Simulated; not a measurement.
# SiH₃Cl (singlet): one geometry, many settings at distance Cl1–H2 along a hydrogen transfer = 1.189 Å

What do other methods and options give for SiH₃Cl (singlet) at this geometry, and how long do they take?

The runs use an electronic-structure code, Gaussian basis; the settings change from run to run.

7 further runs of the same task are left out: 2 for a mislabelled method, 5 that didn't finish.

### Step 1. What is computed

The geometry derives from fragments relaxed apart (PBE0/def2-TZVP) and kept rigid, so it is no stationary point. A hydrogen atom is moved between rigid fragments.

5 atoms, charge 0, spin multiplicity 1.

Atoms are counted from 1 here; the program's logs count them from 0.

Bond lengths: Cl1–H2 1.189 Å, Si3–H4 1.526 Å, Si3–H5 1.526 Å. Angles: H4–Si3–H5 91.2°.

Coordinates:

| atom | x (Å) | y (Å) | z (Å) |
| --- | --- | --- | --- |
| Cl1 | -1.4470 | 0.0265 | 0.0000 |
| H2 | -0.2580 | 0.0265 | 0.0000 |
| Si3 | 1.6720 | 0.0265 | 0.0000 |
| H4 | 2.2841 | -0.8478 | 1.0900 |
| H5 | 2.2841 | -0.8478 | -1.0900 |

### Step 2. HF/6-31++G**

File in.yaml:

```yaml
crystal:
  periodic: [false, false, false]
  atoms:
    - {symbol: Cl, position_ang: [-1.447046, 0.026478, 0.000000]}
    - {symbol: H, position_ang: [-0.258046, 0.026478, 0.000000]}
    - {symbol: Si, position_ang: [1.671954, 0.026478, 0.000000]}
    - {symbol: H, position_ang: [2.284135, -0.847806, 1.090012]}
    - {symbol: H, position_ang: [2.284134, -0.847806, -1.090012]}
basis:
  gaussian: {orbitals: "6-31++G**"}
magnetization: {spin_polarized: false}
hamiltonian: {xc: hf}
scf: {lower_state_search: off}
output: {orbitals: {seedname: orbitals}}
```

Launch:

```sh
$ dft run in.yaml --threads 1 --pin off --events-out ev --progress --plain --max-ram 2393MiB
```

What it wrote:

```text
Functional definition: HF
  name "HF"
  cite "Fock, Z. Phys. 61, 126 (1930) doi:10.1007/BF01340294"
  parent pbe
  exchange = exact_x
  correlation = 0
these checks for a lower state are left out or cut short: stability, starts, cluster_reference, orbital_swaps, neighbouring_geometries, increment
559 factors; integrals over basis functions are off by at most 1.4e-3 eV
mean field evaluation 1: about -20408.7805 eV, gradient 1.3e1 eV
mean field evaluation 2: about -20408.7971 eV, gradient 1.3e1 eV
mean field evaluation 4: about -20409.5938 eV, gradient 1.4e0 eV
mean field evaluation 8: about -20409.6107 eV, gradient 1.9e-3 eV
mean field -20409.61066361 eV, -750.0393577566 hartree, gradient 4.5e-6 eV, S^2 0.000000; 0 other end points of the search recorded, 0 dependent functions left out
reference -20409.61066361 eV, -750.0393577566 hartree; 17, 17 occupied and 47, 47 virtual orbitals, 559 factors
Total energy: -20409.61066361 eV, -750.0393577566 hartree
Checks for a lower state left out: stability, starts, cluster_reference, orbital_swaps, neighbouring_geometries, increment
```

It took 0.3 s on 1 thread of Arm Neoverse V2, shared host.

### Step 3. BCCD(T) on RHF/STO-3G

Changes to in.yaml since step 2:

```diff
@@ -9,6 +9,4 @@
 basis:
-  gaussian: {orbitals: "6-31++G**"}
+  gaussian: {orbitals: STO-3G, fitting: {mean_field: def2-universal-jkfit}, point_charges: [{charge: -1.00, position_ang: [5.286, 0.363, -0.136]}]}
 magnetization: {spin_polarized: false}
-hamiltonian: {xc: hf}
-scf: {lower_state_search: off}
-output: {orbitals: {seedname: orbitals}}
+correlation: {method: bccd_t, electrons: valence}
```

Same command.

What it wrote:

```text
Functional definition: HF
  name "HF"
  cite "Fock, Z. Phys. 61, 126 (1930) doi:10.1007/BF01340294"
  parent pbe
  exchange = exact_x
  correlation = 0
310 factors; integrals over basis functions are off by at most 9.1e-3 eV
mean field evaluation 1: about -20184.3705 eV, gradient 1.4e1 eV
mean field evaluation 2: about -20185.2607 eV, gradient 1.8e0 eV
mean field evaluation 4: about -20185.2790 eV, gradient 1.6e-1 eV
mean field evaluation 8: about -20185.2608 eV, gradient 1.8e0 eV
mean field -20185.27965743 eV, -741.7953453365 hartree, gradient 2.3e-6 eV, S^2 0.000000; 0 other end points of the search recorded, 0 dependent functions left out
10 core orbitals not correlated: weight in the atoms' cores, before any rotation towards them, 1.000 or more for the frozen orbitals, at most 0.000 for the correlated occupied ones
reference -20185.27965743 eV, -741.7953453365 hartree; 7, 7 occupied and 4, 4 virtual orbitals, 310 factors
second order -1.25349712 eV of doubles, -0.00000000 eV of singles
cycle   1  -1.64519434 eV  change   -3.9e-1 eV  update   5.9e-2
cycle   2  -1.88243276 eV  change   -2.4e-1 eV  update   2.6e-2
cycle   3  -1.88643861 eV  change   -4.0e-3 eV  update   6.0e-3
cycle   4  -1.88705569 eV  change   -6.2e-4 eV  update   2.3e-3
cycle   5  -1.88730142 eV  change   -2.5e-4 eV  update   1.0e-3
cycle   6  -1.88706005 eV  change    2.4e-4 eV  update   4.3e-4
cycle   7  -1.88710899 eV  change   -4.9e-5 eV  update   1.7e-4
cycle   8  -1.88717574 eV  change   -6.7e-5 eV  update   6.7e-5
cycle   9  -1.88714557 eV  change    3.0e-5 eV  update   2.3e-5
cycle  10  -1.88714752 eV  change   -1.9e-6 eV  update   5.3e-6
perturbative correction -0.00782471 eV, -0.0002875527 hartree
Total energy: -20187.17462965 eV, -741.8649842813 hartree
```

Wall time 0.12 s (1 thread of Arm Neoverse V2, shared host).

From the report: correlation -1.8950 eV; largest double amplitude 0.11.

### Step 4. HF/cc-pVDZ

File in.yaml:

```yaml
crystal:
  periodic: [false, false, false]
  atoms:
    - {symbol: Cl, position_ang: [-1.447046, 0.026478, 0.000000]}
    - {symbol: H, position_ang: [-0.258046, 0.026478, 0.000000]}
    - {symbol: Si, position_ang: [1.671954, 0.026478, 0.000000]}
    - {symbol: H, position_ang: [2.284135, -0.847806, 1.090012]}
    - {symbol: H, position_ang: [2.284134, -0.847806, -1.090012]}
basis:
  gaussian: {orbitals: cc-pVDZ, point_charges: [{charge: -0.50, position_ang: [5.456, 0.855, -0.754]}]}
magnetization: {spin_polarized: true, initial_magnetization: 0}
hamiltonian: {xc: hf}
output: {orbitals: {seedname: orbitals}}
```

The command is unchanged.

What it wrote:

```text
Functional definition: HF
  name "HF"
  cite "Fock, Z. Phys. 61, 126 (1930) doi:10.1007/BF01340294"
  parent pbe
  exchange = exact_x
  correlation = 0
510 factors; integrals over basis functions are off by at most 1.5e-3 eV
mean field evaluation 1: about -20409.9780 eV, gradient 9.4e0 eV
mean field evaluation 2: about -20409.9801 eV, gradient 9.4e0 eV
mean field evaluation 4: about -20410.7744 eV, gradient 9.6e-1 eV
mean field evaluation 8: about -20410.7906 eV, gradient 3.5e-3 eV
mean field evaluation 16: about -20410.8539 eV, gradient 1.3e-2 eV
mean field evaluation 32: about -20410.0818 eV, gradient 3.7e0 eV
mean field -20410.85394275 eV, -750.0850474222 hartree, gradient 9.9e-6 eV, S^2 0.326466; 2 other end points of the search recorded, 0 dependent functions left out
reference -20410.85394275 eV, -750.0850474222 hartree; 17, 17 occupied and 34, 34 virtual orbitals, 510 factors
Total energy: -20410.85394275 eV, -750.0850474222 hartree
```

Wall time 0.75 s (1 thread of Arm Neoverse V2, shared host).

From the report: ⟨S²⟩ of the determinant 0.326 (pure singlet: 0.00).

### Step 5. CCSD(T)/def2-TZVP

Changes to in.yaml since step 4:

```diff
@@ -9,5 +9,5 @@
 basis:
-  gaussian: {orbitals: cc-pVDZ, point_charges: [{charge: -0.50, position_ang: [5.456, 0.855, -0.754]}]}
-magnetization: {spin_polarized: true, initial_magnetization: 0}
-hamiltonian: {xc: hf}
-output: {orbitals: {seedname: orbitals}}
+  gaussian: {orbitals: def2-TZVP}
+magnetization: {spin_polarized: false}
+hamiltonian: {xc: {name: B3LYP}}
+correlation: {method: ccsd_t, electrons: outside_noble_gas, diis_vectors: 1}
```

Same command.

What it wrote:

```text
Functional definition: B3LYP
  name "B3LYP"
  cite "Stephens, Devlin, Chabalowski & Frisch, J. Phys. Chem. 98, 11623 (1994) doi:10.1021/j100096a001"
  cite "Becke, Phys. Rev. A 38, 3098 (1988) doi:10.1103/PhysRevA.38.3098"
  cite "Lee, Yang & Parr, Phys. Rev. B 37, 785 (1988) doi:10.1103/PhysRevB.37.785"
  cite "Vosko, Wilk & Nusair, Can. J. Phys. 58, 1200 (1980) doi:10.1139/p80-159"
  parameter a0 = 0.2
  parameter ax = 0.72
  parameter ac = 0.81
  exchange = (1 - a0 - ax)*slater_x + ax*b88_x + a0*exact_x
  correlation = (1 - ac)*vwn_rpa_c + ac*lyp_c
583 factors; integrals over basis functions are off by at most 1.8e-3 eV
mean field evaluation 1: about -20447.3693 eV, gradient 1.6e1 eV
mean field evaluation 2: about -20447.4217 eV, gradient 1.6e1 eV
mean field evaluation 4: about -20448.1725 eV, gradient 2.0e0 eV
mean field evaluation 8: about -20448.1878 eV, gradient 7.3e-2 eV
mean field evaluation 16: about -20448.1878 eV, gradient 3.8e-5 eV
mean field -20448.18782995 eV, -751.4570424713 hartree, gradient 3.9e-6 eV, S^2 0.000000; 0 other end points of the search recorded, 0 dependent functions left out
10 core orbitals not correlated: weight in the atoms' cores, before any rotation towards them, 1.000 or more for the frozen orbitals, at most 0.000 for the correlated occupied ones
reference -20410.52113616 eV, -750.0728170058 hartree; 7, 7 occupied and 75, 75 virtual orbitals, 583 factors
second order -8.66310141 eV of doubles, -0.26417125 eV of singles
cycle   1  -9.66254549 eV  change   -7.4e-1 eV  update   7.1e-2
cycle   2  -9.95653060 eV  change   -2.9e-1 eV  update   2.7e-2
cycle   3  -9.98218324 eV  change   -2.6e-2 eV  update   1.1e-2
cycle   4  -9.99537842 eV  change   -1.3e-2 eV  update   5.7e-3
cycle   5  -9.99736560 eV  change   -2.0e-3 eV  update   3.1e-3
cycle   6  -10.00095037 eV  change   -3.6e-3 eV  update   1.9e-3
cycle   7  -10.00153218 eV  change   -5.8e-4 eV  update   1.1e-3
cycle   8  -10.00233067 eV  change   -8.0e-4 eV  update   6.7e-4
cycle   9  -10.00249936 eV  change   -1.7e-4 eV  update   4.1e-4
cycle  10  -10.00275640 eV  change   -2.6e-4 eV  update   2.7e-4
cycle  11  -10.00282533 eV  change   -6.9e-5 eV  update   1.7e-4
cycle  12  -10.00290484 eV  change   -8.0e-5 eV  update   1.2e-4
cycle  13  -10.00292525 eV  change   -2.0e-5 eV  update   7.8e-5
cycle  14  -10.00295432 eV  change   -2.9e-5 eV  update   5.7e-5
cycle  15  -10.00296257 eV  change   -8.2e-6 eV  update   4.0e-5
cycle  16  -10.00297321 eV  change   -1.1e-5 eV  update   3.0e-5
cycle  17  -10.00297451 eV  change   -1.3e-6 eV  update   2.2e-5
cycle  18  -10.00297834 eV  change   -3.8e-6 eV  update   1.7e-5
perturbative correction -0.36520559 eV, -0.0134210578 hartree
Total energy: -20420.88932009 eV, -750.4538407374 hartree
```

It took 3.4 s on 1 thread of Arm Neoverse V2, shared host.

From the report: correlation -10.3682 eV; T1 0.013; largest double amplitude 0.09. The orbitals are Kohn-Sham ones, so correlation energy and T1 don't compare with those on Hartree-Fock orbitals.

### Step 6. The runs in one table

| level | correlated | functions | energy (eV) | time |
| --- | --- | --- | --- | --- |
| HF/6-31++G** |  | 64 | -20409.6107 | 0.3 s |
| BCCD(T) on RHF/STO-3G (beside a point charge) | valence | 21 | -20187.1746 | 0.12 s |
| HF/cc-pVDZ (beside a point charge) |  | 51 | -20410.8539 | 0.75 s |
| CCSD(T)/def2-TZVP (on B3LYP orbitals) | outside noble gas | 92 | -20420.8893 | 3.4 s |

### Step 7. Outcome

| quantity | value |
| --- | --- |
| runs | 4 |
| quickest | BCCD(T) on RHF/STO-3G (beside a point charge), 0.12 s |
| slowest | CCSD(T)/def2-TZVP (on B3LYP orbitals), 3.4 s |

Total energies in different bases, with other cores or another treatment of relativity can't be set against each other. CCSD(T)/def2-TZVP (on B3LYP orbitals) took 28 times as long as BCCD(T) on RHF/STO-3G (beside a point charge); the jobs differ in more than the method.
